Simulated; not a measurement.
# SiClO (doublet): one geometry, many settings, part 2 of 2

Gaussian basis; the settings change from run to run.

**7. MRCISD+Q(5,4)/6-31G**

in.yaml

```yaml
crystal:
  periodic: [false, false, false]
  atoms:
    - {symbol: Cl, position_ang: [0.000000, -0.104654, 1.131961]}
    - {symbol: O, position_ang: [0.000000, 1.273898, -0.660805]}
    - {symbol: Si, position_ang: [0.000000, -0.593591, -1.052463]}
basis:
  gaussian: {orbitals: 6-31G}
magnetization: {spin_polarized: false, initial_magnetization: 1}
correlation: {method: fic_mrcisd_q, electrons: outside_noble_gas, active_space: {window: {electrons: 5, orbitals: 4}, states: [{multiplicity: 2, weights: [0.5, 0.5]}, {multiplicity: 4, weights: [1]}], root: 1}}
```

Command:

```bash
$ dft run in.yaml --threads 1 --pin off --events-out ev --progress --plain --max-ram 2393MiB
```

What it wrote:

```text
Functional definition: HF
  name "HF"
  cite "Fock, Z. Phys. 61, 126 (1930) doi:10.1007/BF01340294"
  parent pbe
  exchange = exact_x
  correlation = 0
687 factors; integrals over basis functions are off by at most 5.3e-8 eV
mean field evaluation 1: about -22392.1427 eV, gradient 4.0e1 eV
mean field evaluation 2: about -22392.3140 eV, gradient 4.0e1 eV
mean field evaluation 4: about -22397.8560 eV, gradient 7.6e0 eV
mean field evaluation 8: about -22398.6714 eV, gradient 1.6e0 eV
mean field evaluation 16: about -22398.6966 eV, gradient 3.0e-5 eV
mean field evaluation 32: about -22397.6909 eV, gradient 7.6e-1 eV
mean field evaluation 64: about -22395.6673 eV, gradient 1.0e1 eV
mean field -22398.69663050 eV, -823.1369187890 hartree, gradient 1.9e-6 eV, S^2 0.750000; 7 other end points of the search recorded, 0 dependent functions left out
reference -22398.69663050 eV, -823.1369187890 hartree; 20, 19 occupied and 15, 16 virtual orbitals, 687 factors
state -22398.87363721 eV, -823.1434236657 hartree
state -22397.69152230 eV, -823.0999817440 hartree
contracted CI cycle   1: correlation 0.00000000 eV, 0.0000000000 hartree, residual 1.89e1 eV
contracted CI cycle   2: correlation -4.70793535 eV, -0.1730134328 hartree, residual 3.90e0 eV
contracted CI cycle   3: correlation -5.02768354 eV, -0.1847639623 hartree, residual 1.49e0 eV
contracted CI cycle   4: correlation -5.07424551 eV, -0.1864750831 hartree, residual 5.00e-1 eV
contracted CI cycle   5: correlation -5.08086358 eV, -0.1867182928 hartree, residual 2.43e-1 eV
contracted CI cycle   6: correlation -5.08222287 eV, -0.1867682456 hartree, residual 8.97e-2 eV
contracted CI cycle   7: correlation -5.08241258 eV, -0.1867752172 hartree, residual 3.44e-2 eV
contracted CI cycle   8: correlation -5.08244197 eV, -0.1867762972 hartree, residual 1.26e-2 eV
contracted CI cycle   9: correlation -5.08244590 eV, -0.1867764417 hartree, residual 4.93e-3 eV
contracted CI cycle  10: correlation -5.08244643 eV, -0.1867764613 hartree, residual 1.82e-3 eV
state -22398.87363721 eV, -823.1434236657 hartree; corrected -22404.51077771 eV, -823.3505847579 hartree
contracted CI cycle   1: correlation 0.00000000 eV, 0.0000000000 hartree, residual 1.84e1 eV
contracted CI cycle   2: correlation -4.61915422 eV, -0.1697507867 hartree, residual 3.14e0 eV
contracted CI cycle   3: correlation -4.83575566 eV, -0.1777107426 hartree, residual 1.30e0 eV
contracted CI cycle   4: correlation -4.87140522 eV, -0.1790208400 hartree, residual 4.72e-1 eV
contracted CI cycle   5: correlation -4.87720209 eV, -0.1792338710 hartree, residual 2.32e-1 eV
contracted CI cycle   6: correlation -4.87855826 eV, -0.1792837094 hartree, residual 9.37e-2 eV
contracted CI cycle   7: correlation -4.87880247 eV, -0.1792926837 hartree, residual 3.99e-2 eV
contracted CI cycle   8: correlation -4.87884756 eV, -0.1792943407 hartree, residual 1.63e-2 eV
contracted CI cycle   9: correlation -4.87885456 eV, -0.1792945980 hartree, residual 6.24e-3 eV
contracted CI cycle  10: correlation -4.87885555 eV, -0.1792946346 hartree, residual 2.50e-3 eV
contracted CI cycle  11: correlation -4.87885571 eV, -0.1792946405 hartree, residual 1.06e-3 eV
state -22397.69152230 eV, -823.0999817440 hartree; corrected -22403.11219854 eV, -823.2991879216 hartree
state -22396.05202975 eV, -823.0397315041 hartree
contracted CI cycle   1: correlation 0.00000000 eV, 0.0000000000 hartree, residual 1.86e1 eV
contracted CI cycle   2: correlation -4.59895925 eV, -0.1690086353 hartree, residual 3.60e0 eV
contracted CI cycle   3: correlation -4.89386354 eV, -0.1798461678 hartree, residual 1.55e0 eV
contracted CI cycle   4: correlation -4.94961001 eV, -0.1818948129 hartree, residual 6.21e-1 eV
contracted CI cycle   5: correlation -4.96252698 eV, -0.1823695028 hartree, residual 3.87e-1 eV
contracted CI cycle   6: correlation -4.96701778 eV, -0.1825345368 hartree, residual 1.89e-1 eV
contracted CI cycle   7: correlation -4.96798663 eV, -0.1825701414 hartree, residual 7.74e-2 eV
contracted CI cycle   8: correlation -4.96814594 eV, -0.1825759958 hartree, residual 3.19e-2 eV
contracted CI cycle   9: correlation -4.96817458 eV, -0.1825770482 hartree, residual 1.39e-2 eV
contracted CI cycle  10: correlation -4.96817990 eV, -0.1825772439 hartree, residual 5.84e-3 eV
contracted CI cycle  11: correlation -4.96818081 eV, -0.1825772772 hartree, residual 2.44e-3 eV
contracted CI cycle  12: correlation -4.96818096 eV, -0.1825772829 hartree, residual 1.09e-3 eV
contracted CI cycle  13: correlation -4.96818100 eV, -0.1825772840 hartree, residual 4.64e-4 eV
state -22396.05202975 eV, -823.0397315041 hartree; corrected -22401.62489069 eV, -823.2445303661 hartree
state -22398.37895740 eV, -823.1252445179 hartree
state -22396.42054461 eV, -823.0532741753 hartree
contracted CI cycle   1: correlation 0.00000000 eV, 0.0000000000 hartree, residual 1.84e1 eV
contracted CI cycle   2: correlation -4.83842949 eV, -0.1778090041 hartree, residual 3.81e0 eV
contracted CI cycle   3: correlation -5.11192509 eV, -0.1878597822 hartree, residual 1.17e0 eV
contracted CI cycle   4: correlation -5.13785491 eV, -0.1888126853 hartree, residual 4.39e-1 eV
contracted CI cycle   5: correlation -5.14187443 eV, -0.1889603999 hartree, residual 1.81e-1 eV
contracted CI cycle   6: correlation -5.14259600 eV, -0.1889869172 hartree, residual 7.74e-2 eV
contracted CI cycle   7: correlation -5.14272245 eV, -0.1889915642 hartree, residual 2.80e-2 eV
contracted CI cycle   8: correlation -5.14274110 eV, -0.1889922495 hartree, residual 1.21e-2 eV
contracted CI cycle   9: correlation -5.14274434 eV, -0.1889923686 hartree, residual 6.22e-3 eV
contracted CI cycle  10: correlation -5.14274517 eV, -0.1889923991 hartree, residual 2.83e-3 eV
contracted CI cycle  11: correlation -5.14274537 eV, -0.1889924065 hartree, residual 1.24e-3 eV
state -22398.37895740 eV, -823.1252445179 hartree; corrected -22404.12840152 eV, -823.3365326924 hartree
contracted CI cycle   1: correlation 0.00000000 eV, 0.0000000000 hartree, residual 1.84e1 eV
contracted CI cycle   2: correlation -4.65808067 eV, -0.1711813072 hartree, residual 3.61e0 eV
contracted CI cycle   3: correlation -4.91575459 eV, -0.1806506491 hartree, residual 1.05e0 eV
contracted CI cycle   4: correlation -4.93720408 eV, -0.1814389032 hartree, residual 3.85e-1 eV
contracted CI cycle   5: correlation -4.94090609 eV, -0.1815749498 hartree, residual 2.32e-1 eV
contracted CI cycle   6: correlation -4.94239279 eV, -0.1816295848 hartree, residual 1.54e-1 eV
contracted CI cycle   7: correlation -4.94302508 eV, -0.1816528211 hartree, residual 8.42e-2 eV
contracted CI cycle   8: correlation -4.94321042 eV, -0.1816596323 hartree, residual 4.44e-2 eV
contracted CI cycle   9: correlation -4.94325959 eV, -0.1816614392 hartree, residual 2.59e-2 eV
contracted CI cycle  10: correlation -4.94327806 eV, -0.1816621180 hartree, residual 1.44e-2 eV
contracted CI cycle  11: correlation -4.94328462 eV, -0.1816623591 hartree, residual 8.34e-3 eV
contracted CI cycle  12: correlation -4.94328634 eV, -0.1816624222 hartree, residual 4.24e-3 eV
contracted CI cycle  13: correlation -4.94328673 eV, -0.1816624367 hartree, residual 1.92e-3 eV
contracted CI cycle  14: correlation -4.94328683 eV, -0.1816624403 hartree, residual 1.02e-3 eV
state -22396.42054461 eV, -823.0532741753 hartree; corrected -22401.87710988 eV, -823.2537992503 hartree
state -22396.85807035 eV, -823.0693529497 hartree
contracted CI cycle   1: correlation 0.00000000 eV, 0.0000000000 hartree, residual 1.75e1 eV
contracted CI cycle   2: correlation -4.27895668 eV, -0.1572487574 hartree, residual 3.33e0 eV
contracted CI cycle   3: correlation -4.51313264 eV, -0.1658545654 hartree, residual 1.03e0 eV
contracted CI cycle   4: correlation -4.53583247 eV, -0.1666887689 hartree, residual 3.96e-1 eV
contracted CI cycle   5: correlation -4.54148714 eV, -0.1668965741 hartree, residual 2.63e-1 eV
contracted CI cycle   6: correlation -4.54340662 eV, -0.1669671138 hartree, residual 1.01e-1 eV
contracted CI cycle   7: correlation -4.54369614 eV, -0.1669777533 hartree, residual 3.83e-2 eV
contracted CI cycle   8: correlation -4.54373281 eV, -0.1669791011 hartree, residual 1.34e-2 eV
contracted CI cycle   9: correlation -4.54373857 eV, -0.1669793125 hartree, residual 6.24e-3 eV
contracted CI cycle  10: correlation -4.54373999 eV, -0.1669793649 hartree, residual 3.73e-3 eV
contracted CI cycle  11: correlation -4.54374049 eV, -0.1669793833 hartree, residual 2.05e-3 eV
state -22396.85807035 eV, -823.0693529497 hartree; corrected -22401.86905850 eV, -823.2535033677 hartree
state -22398.87363721 eV, -823.1434236657 hartree; corrected -22404.51077771 eV, -823.3505847579 hartree
state -22397.69152230 eV, -823.0999817440 hartree; corrected -22403.11219854 eV, -823.2991879216 hartree
state -22396.05202975 eV, -823.0397315041 hartree; corrected -22401.62489069 eV, -823.2445303661 hartree
Total energy: -22403.11219854 eV, -823.2991879216 hartree
```

It took 12 s on 1 thread of Arm Neoverse N1, shared host.

From the report: 12 determinants; active occupations (of the averaged states) 1.75, 1.48, 1.25, 0.52.

**8. BCCD(T) on ROHF/cc-pVDZ**

in.yaml

```yaml
crystal:
  periodic: [false, false, false]
  atoms:
    - {symbol: Cl, position_ang: [0.000000, -0.104654, 1.131961]}
    - {symbol: O, position_ang: [0.000000, 1.273898, -0.660805]}
    - {symbol: Si, position_ang: [0.000000, -0.593591, -1.052463]}
basis:
  gaussian: {orbitals: cc-pVDZ, fitting: {mean_field: def2-universal-jkfit}, point_charges: [{charge: 0.50, position_ang: [4.260, -0.007, -0.809]}]}
magnetization: {spin_polarized: false, initial_magnetization: 1}
correlation: {method: bccd_t, electrons: outside_noble_gas}
accuracy: high
scf: {omitted_lower_state_checks: [cluster_reference]}
```

Launched as before.

What it wrote, shortened:

```text
Functional definition: HF
  name "HF"
  cite "Fock, Z. Phys. 61, 126 (1930) doi:10.1007/BF01340294"
  parent pbe
[...]
333 factors; integrals over basis functions are off by at most 9.0e-2 eV
[...]
mean field -22401.47671807 eV, -823.2390851229 hartree, gradient 1.7e-8 eV, S^2 0.750000; 6 other end points of the search recorded, 0 dependent functions left out
11 core orbitals not correlated: weight in the atoms' cores, before any rotation towards them, 1.000 or more for the frozen orbitals, at most 0.000 for the correlated occupied ones
reference -22401.47671807 eV, -823.2390851229 hartree; 9, 8 occupied and 30, 31 virtual orbitals, 333 factors
second order -9.97034114 eV of doubles, -0.09499400 eV of singles
cycle   1  -10.54761328 eV  change   -4.8e-1 eV  update   1.3e-1
[...]
cycle  36  -11.03342291 eV  change   7.7e-10 eV  update   1.7e-9
perturbative correction -0.49524648 eV, -0.0181999723 hartree
Total energy: -22413.00538746 eV, -823.6627559084 hartree
Checks for a lower state left out: cluster_reference
```

Run time: 9.5 s. Hardware: 1 thread of Arm Neoverse N1, shared host.

From the report: correlation -11.5287 eV; largest double amplitude 0.06.

**9. CCSDT on UHF/STO-3G**

in.yaml

```yaml
crystal:
  periodic: [false, false, false]
  atoms:
    - {symbol: Cl, position_ang: [0.000000, -0.104654, 1.131961]}
    - {symbol: O, position_ang: [0.000000, 1.273898, -0.660805]}
    - {symbol: Si, position_ang: [0.000000, -0.593591, -1.052463]}
basis:
  gaussian: {orbitals: STO-3G}
magnetization: {spin_polarized: true, initial_magnetization: 1}
correlation: {method: ccsdt, electrons: outside_noble_gas, diis_vectors: 1}
scf: {omitted_lower_state_checks: [cluster_reference]}
```

Same command.

What it wrote, shortened:

```text
Functional definition: HF
  name "HF"
  cite "Fock, Z. Phys. 61, 126 (1930) doi:10.1007/BF01340294"
  parent pbe
[...]
396 factors; integrals over basis functions are off by at most 3.9e-8 eV
[...]
mean field -22149.69451302 eV, -813.9862597514 hartree, gradient 1.1e-6 eV, S^2 0.847731; 14 other end points of the search recorded, 0 dependent functions left out
11 core orbitals not correlated: weight in the atoms' cores, before any rotation towards them, 1.000 or more for the frozen orbitals, at most 0.000 for the correlated occupied ones
reference -22149.69451302 eV, -813.9862597514 hartree; 9, 8 occupied and 3, 4 virtual orbitals, 396 factors
second order -1.63340810 eV of doubles, -0.00000000 eV of singles
cycle   1  -1.88735375 eV  change   -2.5e-1 eV  update   1.3e-1
[...]
cycle   2  -2.78685605 eV  change    2.7e-7 eV  update   5.1e-7
Total energy: -22152.48136908 eV, -814.0886748224 hartree
Checks for a lower state left out: cluster_reference
```

Run time: 5.5 s. Hardware: 1 thread of Arm Neoverse N1, shared host.

From the report: ⟨S²⟩ of the determinant 0.848 (pure doublet: 0.75); correlation -2.7869 eV; T1 0.059; largest double amplitude 0.09.

**10. BCCD on UHF/cc-pVDZ**

in.yaml

```yaml
crystal:
  periodic: [false, false, false]
  atoms:
    - {symbol: Cl, position_ang: [0.000000, -0.104654, 1.131961]}
    - {symbol: O, position_ang: [0.000000, 1.273898, -0.660805]}
    - {symbol: Si, position_ang: [0.000000, -0.593591, -1.052463]}
basis:
  gaussian: {orbitals: cc-pVDZ}
magnetization: {spin_polarized: true, initial_magnetization: 1}
hamiltonian: {pseudopotentials: {relativity: none}}
correlation: {method: bccd, electrons: valence}
output: {forces: true}
```

The command is unchanged.

What it wrote, shortened:

```text
Functional definition: HF
  name "HF"
  cite "Fock, Z. Phys. 61, 126 (1930) doi:10.1007/BF01340294"
  parent pbe
[...]
509 factors; integrals over basis functions are off by at most 9.7e-4 eV
[...]
mean field -22401.72035558 eV, -823.2480386360 hartree, gradient 4.5e-6 eV, S^2 0.776095; 8 other end points of the search recorded, 0 dependent functions left out
determinant -22401.72035558 eV, -823.2480386360 hartree, with singles and doubles -22412.62584586 eV, -823.6488080120 hartree
determinant -22400.51406692 eV, -823.2037083455 hartree, with singles and doubles -22411.12924535 eV, -823.5938089575 hartree
determinant -22399.08137978 eV, -823.1510580642 hartree, with singles and doubles -22409.09116877 eV, -823.5189110248 hartree
determinant -22398.97180878 eV, -823.1470314042 hartree, with singles and doubles -22409.51910090 eV, -823.5346372404 hartree
11 core orbitals not correlated: weight in the atoms' cores, before any rotation towards them, 1.000 or more for the frozen orbitals, at most 0.000 for the correlated occupied ones
reference -22401.72035558 eV, -823.2480386360 hartree; 9, 8 occupied and 30, 31 virtual orbitals, 509 factors
second order -9.89309755 eV of doubles, -0.00000000 eV of singles
cycle   1  -10.82303761 eV  change    8.2e-2 eV  update   2.8e-2
[...]
cycle  20  -10.84499531 eV  change    1.3e-8 eV  update   2.4e-7
WARN: the results are in doubt because among natural orbitals full CI differs from the method by -0.136 eV
[...]
Total energy: -22412.56535089 eV, -823.6465848628 hartree
Atom 0 at     0.000000    -0.104654     1.131961 Å, force    -0.000000    -1.840110     0.404378 eV/Å
Atom 1 at     0.000000     1.273898    -0.660805 Å, force    -0.000000    -2.904749    -2.867471 eV/Å
Atom 2 at     0.000000    -0.593591    -1.052463 Å, force     0.000000     4.744859     2.463092 eV/Å
Dipole moment:     0.000000    -0.541070    -0.521974 e Å
In doubt: among natural orbitals full CI differs from the method by -0.136 eV
```

It took 24 s on 1 thread of Arm Neoverse N1, shared host.

From the report: ⟨S²⟩ of the determinant 0.776 (pure doublet: 0.75); correlation -10.8450 eV; largest double amplitude 0.06. The program marks this result as in doubt; its last lines say why.

**11. All runs side by side**

 † marks a result that the program doubts.

```tsv
level	correlated	functions	energy (eV)	time
CCSD on ROHF/cc-pVDZ †	valence	50	-22412.6376	12 s
CCSD(T) on UHF/def2-SVP	outside noble gas	50	-22404.3907	20 s
HF/cc-pVDZ		50	-22401.7204	4.5 s
BCCD on ROHF/6-31G* (beside a point charge) †	outside noble gas	53	-22411.2237	24 s
HF/def2-SVP		50	-22393.1551	2.2 s
MRCISD+Q(5,4)/6-31G (excited root 1 of an average)	outside noble gas	35	-22403.1122	12 s
BCCD(T) on ROHF/cc-pVDZ (beside a point charge)	outside noble gas	50	-22413.0054	9.5 s
CCSDT on UHF/STO-3G	outside noble gas	23	-22152.4814	5.5 s
BCCD on UHF/cc-pVDZ †	valence	50	-22412.5654	24 s
```

**12. Summary of results**

This closing draws on all 2 parts.

| quantity | value |
| --- | --- |
| runs | 9 |
| quickest | HF/def2-SVP, 2.2 s |
| slowest | BCCD on ROHF/6-31G* (beside a point charge) †, 24 s |

What this shows: Total energies in different bases, with other cores or another treatment of relativity can't be set against each other. BCCD on ROHF/6-31G* (beside a point charge) † took 11 times as long as HF/def2-SVP; the jobs differ in more than the method.
